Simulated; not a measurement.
**CH₂ (triplet): correlated methods under varied settings at angle H2–C1–H3 = 180.0°**

Aim: run CH₂ (triplet) at one geometry under a spread of methods and options, and see what each costs and gives.

Program: an electronic-structure code, Gaussian basis. Level of theory: the settings change from run to run. These are calculated values, not measurements.

15 further runs of the same task are left out: 11 that didn't finish, 4 set aside as unsound or not needed.

### 1 The system

The geometry derives from a PBE0/def2-TZVP stationary point (not a proven minimum). One angle is set to the value named; bond lengths are kept.

3 atoms, charge 0, spin multiplicity 3.

Atoms are counted from 1 here; the program's logs count them from 0.

Bond lengths: C1–H2 1.079 Å, C1–H3 1.079 Å. Angles: H2–C1–H3 180.0°.

### 2 CCSD(T) on UHF/cc-pVDZ

File in.yaml:

```yaml
crystal:
  periodic: [false, false, false]
  atoms:
    - {symbol: C, position_ang: [0.000000, 0.000000, 0.000000]}
    - {symbol: H, position_ang: [0.000000, 0.000000, -1.078944]}
    - {symbol: H, position_ang: [0.000000, 0.000000, 1.078944]}
basis:
  gaussian: {orbitals: cc-pVDZ}
magnetization: {spin_polarized: true, initial_magnetization: 2}
correlation: {method: ccsd_t, electrons: valence}
scf: {lower_state_search: full}
```

Command:

```console
$ dft run in.yaml --threads 1 --pin off --events-out ev --progress --plain --max-ram 2393MiB
```

What it wrote:

```text
Functional definition: HF
  name "HF"
  cite "Fock, Z. Phys. 61, 126 (1930) doi:10.1007/BF01340294"
  parent pbe
  exchange = exact_x
  correlation = 0
221 factors; integrals over basis functions are off by at most 5.3e-4 eV
mean field evaluation 1: about -1058.3152 eV, gradient 8.4e0 eV
mean field evaluation 2: about -1058.3150 eV, gradient 8.4e0 eV
mean field evaluation 4: about -1058.8963 eV, gradient 1.0e0 eV
mean field evaluation 8: about -1058.9104 eV, gradient 1.1e-4 eV
mean field evaluation 16: about -1058.9108 eV, gradient 9.7e-2 eV
mean field evaluation 32: about -1051.7962 eV, gradient 7.4e0 eV
mean field -1058.91042956 eV, -38.9142405311 hartree, gradient 1.0e-6 eV, S^2 2.037188; 3 other end points of the search recorded, 0 dependent functions left out
1 core orbitals not correlated: weight in the atoms' cores, before any rotation towards them, 1.000 or more for the frozen orbitals, at most 0.000 for the correlated occupied ones
reference -1058.91042956 eV, -38.9142405311 hartree; 4, 2 occupied and 19, 21 virtual orbitals, 221 factors
second order -2.54612580 eV of doubles, -0.00000000 eV of singles
cycle   1  -2.96094328 eV  change   -4.1e-1 eV  update   4.0e-2
cycle   2  -3.10490157 eV  change   -1.4e-1 eV  update   1.8e-2
cycle   3  -3.12363980 eV  change   -1.9e-2 eV  update   6.7e-3
cycle   4  -3.12535585 eV  change   -1.7e-3 eV  update   1.7e-3
cycle   5  -3.12548165 eV  change   -1.3e-4 eV  update   4.1e-4
cycle   6  -3.12558282 eV  change   -1.0e-4 eV  update   1.5e-4
cycle   7  -3.12562130 eV  change   -3.8e-5 eV  update   3.6e-5
cycle   8  -3.12560887 eV  change    1.2e-5 eV  update   8.2e-6
cycle   9  -3.12561108 eV  change   -2.2e-6 eV  update   2.2e-6
perturbative correction -0.04817170 eV, -0.0017702774 hartree
Total energy: -1062.08421234 eV, -39.0308748970 hartree
```

Wall time 0.24 s (1 thread of AMD EPYC 9R45, shared host).

From the report: ⟨S²⟩ of the determinant 2.037 (pure triplet: 2.00); correlation -3.1738 eV; T1 0.012; largest double amplitude 0.05.

### 3 NEVPT4(SD)(8,5)/6-31++G**

File in.yaml:

```yaml
crystal:
  periodic: [false, false, false]
  atoms:
    - {symbol: C, position_ang: [0.000000, 0.000000, 0.000000]}
    - {symbol: H, position_ang: [0.000000, 0.000000, -1.078944]}
    - {symbol: H, position_ang: [0.000000, 0.000000, 1.078944]}
basis:
  gaussian: {orbitals: "6-31++G**"}
magnetization: {spin_polarized: false, initial_magnetization: 2}
correlation: {method: fic_nevpt4_sd, electrons: all, active_space: {window: {electrons: 8, orbitals: 5}}}
scf: {lower_state_search: full}
```

Launched as before.

What it wrote:

```text
Functional definition: HF
  name "HF"
  cite "Fock, Z. Phys. 61, 126 (1930) doi:10.1007/BF01340294"
  parent pbe
  exchange = exact_x
  correlation = 0
285 factors; integrals over basis functions are off by at most 4.9e-4 eV
mean field evaluation 1: about -1058.1898 eV, gradient 1.1e1 eV
mean field evaluation 2: about -1058.1904 eV, gradient 1.1e1 eV
mean field evaluation 4: about -1058.6366 eV, gradient 3.9e-1 eV
mean field evaluation 8: about -1058.6377 eV, gradient 1.7e-4 eV
mean field evaluation 16: about -1053.5415 eV, gradient 4.0e1 eV
mean field evaluation 32: about -1058.6357 eV, gradient 3.4e-1 eV
mean field evaluation 64: about -1058.6377 eV, gradient 2.0e-6 eV
mean field -1058.63773530 eV, -38.9042192018 hartree, gradient 1.3e-6 eV, S^2 2.000000; 4 other end points of the search recorded, 0 dependent functions left out
reference -1058.63773530 eV, -38.9042192018 hartree; 5, 3 occupied and 26, 28 virtual orbitals, 285 factors
state -1058.63773530 eV, -38.9042192018 hartree
state -1058.63773530 eV, -38.9042192018 hartree; corrected -1062.15203949 eV, -39.0333674986 hartree
Total energy: -1062.15203949 eV, -39.0333674986 hartree
```

Run time: 0.33 s. Hardware: 1 thread of AMD EPYC 9R45, shared host.

From the report: 2 determinants; active occupations 2.00, 2.00, 2.00, 1.00, 1.00.

### 4 CCSD(T) on UHF/def2-SVP

File in.yaml:

```yaml
crystal:
  periodic: [false, false, false]
  atoms:
    - {symbol: C, position_ang: [0.000000, 0.000000, 0.000000]}
    - {symbol: H, position_ang: [0.000000, 0.000000, -1.078944]}
    - {symbol: H, position_ang: [0.000000, 0.000000, 1.078944]}
basis:
  gaussian: {orbitals: def2-SVP}
magnetization: {spin_polarized: true, initial_magnetization: 2}
correlation: {method: ccsd_t, electrons: valence, diis_vectors: 4}
accuracy: high
```

Same command.

What it wrote, cut to the lines that bear on the results:

```text
Functional definition: HF
  name "HF"
  cite "Fock, Z. Phys. 61, 126 (1930) doi:10.1007/BF01340294"
  parent pbe
[...]
443 factors; integrals over basis functions are off by at most 3.4e-9 eV
[...]
mean field -1058.03210261 eV, -38.8819626110 hartree, gradient 4.9e-8 eV, S^2 2.037998; 0 other end points of the search recorded, 0 dependent functions left out
1 core orbitals not correlated: weight in the atoms' cores, before any rotation towards them, 1.000 or more for the frozen orbitals, at most 0.000 for the correlated occupied ones
reference -1058.03210261 eV, -38.8819626110 hartree; 4, 2 occupied and 19, 21 virtual orbitals, 443 factors
second order -2.52044191 eV of doubles, -0.00000000 eV of singles
cycle   1  -2.91307326 eV  change   -3.9e-1 eV  update   3.9e-2
[...]
cycle  21  -3.07168158 eV  change   5.0e-10 eV  update  4.4e-10
perturbative correction -0.04895905 eV, -0.0017992120 hartree
Total energy: -1061.15274324 eV, -38.9966440389 hartree
```

Wall time 0.3 s (1 thread of AMD EPYC 9R45, shared host).

From the report: ⟨S²⟩ of the determinant 2.038 (pure triplet: 2.00); correlation -3.1206 eV; T1 0.012; largest double amplitude 0.04.

### 5 CCSD(T) on ROHF/cc-pVDZ

File in.yaml:

```yaml
crystal:
  periodic: [false, false, false]
  atoms:
    - {symbol: C, position_ang: [0.000000, 0.000000, 0.000000]}
    - {symbol: H, position_ang: [0.000000, 0.000000, -1.078944]}
    - {symbol: H, position_ang: [0.000000, 0.000000, 1.078944]}
basis:
  gaussian: {orbitals: cc-pVDZ}
magnetization: {spin_polarized: false, initial_magnetization: 2}
correlation: {method: ccsd_t, electrons: valence}
```

Same command.

What it wrote, cut to the lines that bear on the results:

```text
Functional definition: HF
  name "HF"
  cite "Fock, Z. Phys. 61, 126 (1930) doi:10.1007/BF01340294"
  parent pbe
[...]
221 factors; integrals over basis functions are off by at most 5.3e-4 eV
[...]
mean field -1058.59960523 eV, -38.9028179475 hartree, gradient 2.4e-6 eV, S^2 2.000000; 0 other end points of the search recorded, 0 dependent functions left out
[...]
1 core orbitals not correlated: weight in the atoms' cores, before any rotation towards them, 1.000 or more for the frozen orbitals, at most 0.000 for the correlated occupied ones
reference -1058.59960523 eV, -38.9028179475 hartree; 4, 2 occupied and 19, 21 virtual orbitals, 221 factors
second order -2.68668062 eV of doubles, -0.15388504 eV of singles
cycle   1  -3.28937384 eV  change   -4.4e-1 eV  update   4.0e-2
[...]
cycle   9  -3.43148970 eV  change   -1.4e-6 eV  update   1.1e-6
perturbative correction -0.05130235 eV, -0.0018853266 hartree
Total energy: -1062.08239728 eV, -39.0308081948 hartree
```

It took 0.24 s on 1 thread of AMD EPYC 9R45, shared host.

From the report: correlation -3.4828 eV; T1 0.026; largest double amplitude 0.05.

### 6 HF/def2-mTZVP

Changes to in.yaml since step 5:

```diff
@@ -7,4 +7,5 @@
 basis:
-  gaussian: {orbitals: cc-pVDZ}
+  gaussian: {orbitals: def2-mTZVP}
 magnetization: {spin_polarized: false, initial_magnetization: 2}
-correlation: {method: ccsd_t, electrons: valence}
+hamiltonian: {xc: hf}
+output: {orbitals: {seedname: orbitals}}
```

The command is unchanged.

What it wrote:

```text
Functional definition: HF
  name "HF"
  cite "Fock, Z. Phys. 61, 126 (1930) doi:10.1007/BF01340294"
  parent pbe
  exchange = exact_x
  correlation = 0
247 factors; integrals over basis functions are off by at most 1.2e-3 eV
mean field evaluation 1: about -1058.2918 eV, gradient 1.1e1 eV
mean field evaluation 2: about -1058.2915 eV, gradient 1.1e1 eV
mean field evaluation 4: about -1058.7358 eV, gradient 3.7e-1 eV
mean field evaluation 8: about -1058.7362 eV, gradient 2.9e-5 eV
mean field -1058.73624025 eV, -38.9078391920 hartree, gradient 1.3e-5 eV, S^2 2.000000; 0 other end points of the search recorded, 0 dependent functions left out
reference -1058.73624025 eV, -38.9078391920 hartree; 5, 3 occupied and 20, 22 virtual orbitals, 247 factors
Total energy: -1058.73624025 eV, -38.9078391920 hartree
```

It took 0.09 s on 1 thread of AMD EPYC 9R45, shared host.

### 7 BCCD on UHF/cc-pVTZ-DK

File in.yaml:

```yaml
crystal:
  periodic: [false, false, false]
  atoms:
    - {symbol: C, position_ang: [0.000000, 0.000000, 0.000000]}
    - {symbol: H, position_ang: [0.000000, 0.000000, -1.078944]}
    - {symbol: H, position_ang: [0.000000, 0.000000, 1.078944]}
basis:
  gaussian: {orbitals: cc-pVTZ-DK, point_charges: [{charge: -1.00, position_ang: [2.966, 0.712, -0.935]}]}
magnetization: {spin_polarized: true, initial_magnetization: 2}
correlation: {method: bccd, electrons: outside_noble_gas}
output: {forces: true}
```

Same command.

What it wrote, cut to the lines that bear on the results:

```text
Functional definition: HF
  name "HF"
  cite "Fock, Z. Phys. 61, 126 (1930) doi:10.1007/BF01340294"
  parent pbe
[...]
326 factors; integrals over basis functions are off by at most 8.8e-4 eV
[...]
mean field -1059.61410156 eV, -38.9401000002 hartree, gradient 9.5e-7 eV, S^2 2.038343; 0 other end points of the search recorded, 0 dependent functions left out
1 core orbitals not correlated: weight in the atoms' cores, before any rotation towards them, 1.000 or more for the frozen orbitals, at most 0.000 for the correlated occupied ones
reference -1059.61410156 eV, -38.9401000002 hartree; 4, 2 occupied and 53, 55 virtual orbitals, 326 factors
second order -3.24165943 eV of doubles, -0.00000000 eV of singles
cycle   1  -3.63823580 eV  change   -4.0e-1 eV  update   4.1e-2
[...]
cycle  10  -3.79047001 eV  change   -9.4e-7 eV  update   1.8e-6
[...]
Total energy: -1063.40457157 eV, -39.0793972038 hartree
Relativity: scalar
Atom 0 at     0.000000     0.000000     0.000000 Å, force    -0.469665    -0.112745     0.070962 eV/Å
Atom 1 at     0.000000     0.000000    -1.078944 Å, force     0.347317     0.083375     0.533621 eV/Å
Atom 2 at     0.000000     0.000000     1.078944 Å, force     0.178523     0.042855    -0.560890 eV/Å
Dipole moment:     0.125718     0.030179    -0.046134 e Å
```

It took 1.9 s on 1 thread of AMD EPYC 9R45, shared host; peak memory 0.27 GiB.

From the report: ⟨S²⟩ of the determinant 2.038 (pure triplet: 2.00); correlation -3.7905 eV; largest double amplitude 0.03.

### 8 CISD/def2-TZVP

File in.yaml:

```yaml
crystal:
  periodic: [false, false, false]
  atoms:
    - {symbol: C, position_ang: [0.000000, 0.000000, 0.000000]}
    - {symbol: H, position_ang: [0.000000, 0.000000, -1.078944]}
    - {symbol: H, position_ang: [0.000000, 0.000000, 1.078944]}
basis:
  gaussian: {orbitals: def2-TZVP, fitting: {mean_field: def2-universal-jkfit}}
magnetization: {spin_polarized: false, initial_magnetization: 2}
correlation: {active_space: {ras: {orbitals: [2, 2, 38], electrons: 6, max_holes: 2, max_particles: 2}, fixed_orbitals: true}}
scf: {lower_state_search: off}
```

Launched as before.

What it wrote:

```text
Functional definition: HF
  name "HF"
  cite "Fock, Z. Phys. 61, 126 (1930) doi:10.1007/BF01340294"
  parent pbe
  exchange = exact_x
  correlation = 0
these checks for a lower state are left out or cut short: stability, starts, cluster_reference, orbital_swaps, neighbouring_geometries, increment
111 factors; integrals over basis functions are off by at most 3.2e-1 eV
mean field evaluation 1: about -1058.4785 eV, gradient 1.0e1 eV
mean field evaluation 2: about -1058.8820 eV, gradient 2.4e0 eV
mean field evaluation 4: about -1058.9098 eV, gradient 7.0e-2 eV
mean field -1058.90983835 eV, -38.9142188046 hartree, gradient 1.1e-6 eV, S^2 2.000000; 0 other end points of the search recorded, 0 dependent functions left out
reference -1058.90983835 eV, -38.9142188046 hartree; 5, 3 occupied and 38, 40 virtual orbitals, 111 factors
state -1062.80719316 eV, -39.0574439519 hartree
Total energy: -1062.80719316 eV, -39.0574439519 hartree
Checks for a lower state left out: stability, starts, cluster_reference, orbital_swaps, neighbouring_geometries, increment
```

Wall time 0.72 s (1 thread of AMD EPYC 9R45, shared host).

From the report: 7,532 determinants.

### 9 CCSDT(Q)/B on UHF/cc-pVDZ

File in.yaml:

```yaml
crystal:
  periodic: [false, false, false]
  atoms:
    - {symbol: C, position_ang: [0.000000, 0.000000, 0.000000]}
    - {symbol: H, position_ang: [0.000000, 0.000000, -1.078944]}
    - {symbol: H, position_ang: [0.000000, 0.000000, 1.078944]}
basis:
  gaussian: {orbitals: cc-pVDZ}
magnetization: {spin_polarized: true, initial_magnetization: 2}
correlation: {method: ccsdt_q_b, electrons: all}
accuracy: high
```

Same command.

What it wrote, cut to the lines that bear on the results:

```text
Functional definition: HF
  name "HF"
  cite "Fock, Z. Phys. 61, 126 (1930) doi:10.1007/BF01340294"
  parent pbe
[...]
432 factors; integrals over basis functions are off by at most 2.9e-9 eV
[...]
mean field -1058.91043695 eV, -38.9142408025 hartree, gradient 4.4e-8 eV, S^2 2.037188; 0 other end points of the search recorded, 0 dependent functions left out
reference -1058.91043695 eV, -38.9142408025 hartree; 5, 3 occupied and 19, 21 virtual orbitals, 432 factors
second order -2.60144983 eV of doubles, -0.00000000 eV of singles
cycle   1  -3.01372459 eV  change   -4.1e-1 eV  update   4.3e-2
[...]
cycle  20  -3.23698921 eV  change   4.6e-10 eV  update  1.6e-10
perturbative correction -0.00242157 eV, -0.0000889910 hartree
Total energy: -1062.14984772 eV, -39.0332869528 hartree
```

It took 3.1 s on 1 thread of AMD EPYC 9R45, shared host.

From the report: ⟨S²⟩ of the determinant 2.037 (pure triplet: 2.00); correlation -3.2394 eV; T1 0.010; largest double amplitude 0.05.

### 10 CCSD on UHF/def2-SVPD

Changes to in.yaml since step 9:

```diff
@@ -7,5 +7,5 @@
 basis:
-  gaussian: {orbitals: cc-pVDZ}
+  gaussian: {orbitals: def2-SVPD}
 magnetization: {spin_polarized: true, initial_magnetization: 2}
-correlation: {method: ccsdt_q_b, electrons: all}
-accuracy: high
+correlation: {method: ccsd, electrons: all}
+output: {forces: true}
```

Launched as before.

What it wrote, cut to the lines that bear on the results:

```text
Functional definition: HF
  name "HF"
  cite "Fock, Z. Phys. 61, 126 (1930) doi:10.1007/BF01340294"
  parent pbe
[...]
364 factors; integrals over basis functions are off by at most 1.1e-3 eV
[...]
mean field -1058.06010996 eV, -38.8829918620 hartree, gradient 2.7e-6 eV, S^2 2.037408; 0 other end points of the search recorded, 0 dependent functions left out
reference -1058.06010996 eV, -38.8829918620 hartree; 5, 3 occupied and 31, 33 virtual orbitals, 364 factors
second order -2.75877799 eV of doubles, -0.00000000 eV of singles
cycle   1  -3.16342299 eV  change   -4.0e-1 eV  update   4.1e-2
[...]
cycle   9  -3.32766110 eV  change    3.6e-6 eV  update   3.8e-6
[...]
Total energy: -1061.38777106 eV, -39.0052811520 hartree
Atom 0 at     0.000000     0.000000     0.000000 Å, force    -0.000000     0.000000    -0.000000 eV/Å
Atom 1 at     0.000000     0.000000    -1.078944 Å, force    -0.000000     0.000000     0.023193 eV/Å
Atom 2 at     0.000000     0.000000     1.078944 Å, force     0.000000    -0.000000    -0.023193 eV/Å
Dipole moment:    -0.000000    -0.000000    -0.000000 e Å
```

Run time: 0.63 s. Hardware: 1 thread of AMD EPYC 9R45, shared host.

From the report: ⟨S²⟩ of the determinant 2.037 (pure triplet: 2.00); correlation -3.3277 eV; T1 0.012; largest double amplitude 0.03.

### 11 The runs in one table

Where basis and cores are those of an earlier FCI/cc-pVDZ run (-1062.0960 eV), and the state is the same kind, the miss against it is given.

```csv
level,correlated,functions,energy (eV),from FCI (meV),time
CCSD(T) on UHF/cc-pVDZ,valence,24,-1062.0842,11.8,0.24 s
"NEVPT4(SD)(8,5)/6-31++G**",all,31,-1062.1520,,0.33 s
CCSD(T) on UHF/def2-SVP,valence,24,-1061.1527,,0.3 s
CCSD(T) on ROHF/cc-pVDZ,valence,24,-1062.0824,13.6,0.24 s
HF/def2-mTZVP,,25,-1058.7362,,0.09 s
BCCD on UHF/cc-pVTZ-DK (beside a point charge),outside noble gas,58,-1063.4046,,1.9 s
CISD/def2-TZVP,outside noble gas,43,-1062.8072,,0.72 s
CCSDT(Q)/B on UHF/cc-pVDZ,all,24,-1062.1498,,3.1 s
CCSD on UHF/def2-SVPD,all,36,-1061.3878,,0.63 s
```

### 12 Results

```
quantity                             value
    runs                                 9
quickest             HF/def2-mTZVP, 0.09 s
 slowest  CCSDT(Q)/B on UHF/cc-pVDZ, 3.1 s
```

What this shows: Total energies in different bases, with other cores or another treatment of relativity can't be set against each other. CCSDT(Q)/B on UHF/cc-pVDZ took 35 times as long as HF/def2-mTZVP; the jobs differ in more than the method. Among the correlated runs with a miss given, it spans +12 to +14 meV.
